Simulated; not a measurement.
Rock-salt EuSe

Method: r²SCAN+rVV10 (plane waves, PAW).

Run with plane-wave cutoff 560 eV, 16×16×16 k mesh, Fermi–Dirac smearing 0.05 eV, spin-polarised with parallel moments, scalar-relativistic PAW data made under PBE.

Cell (relaxed at this level):

```
CELL_PARAMETERS angstrom
      0.00000     3.03869     3.03869
      3.03869     0.00000     3.03869
      3.03869     3.03869     0.00000
ATOMIC_POSITIONS crystal
  Eu 0.00000 0.00000 0.00000
  Se 0.50000 0.50000 0.50000
```
Starting moments (μB, in the order of the record's atoms Eu Se): 7.0 0.0.

```
Item                                           Value
------------------------------------------  --------
bulk modulus                                48.8 GPa
pressure derivative B′ of the bulk modulus       4.2
```

Measured, for comparison: bulk modulus 52 GPa (room temperature, not corrected to a static lattice; as tabulated in arXiv:1003.2039). Computed (rounded) less measured: bulk modulus -6 %.

Note: the magnetic order was assumed, not searched for or taken from measurement; the 4f shell is treated without U or exact exchange, so its levels and filling can be wrong; the volume lies 5 % below that of the published cell.

Spin–orbit coupling is not included; it can open a gap where bands touch, and shift volumes and moduli.

The computed numbers hold no vibrational or temperature effects.
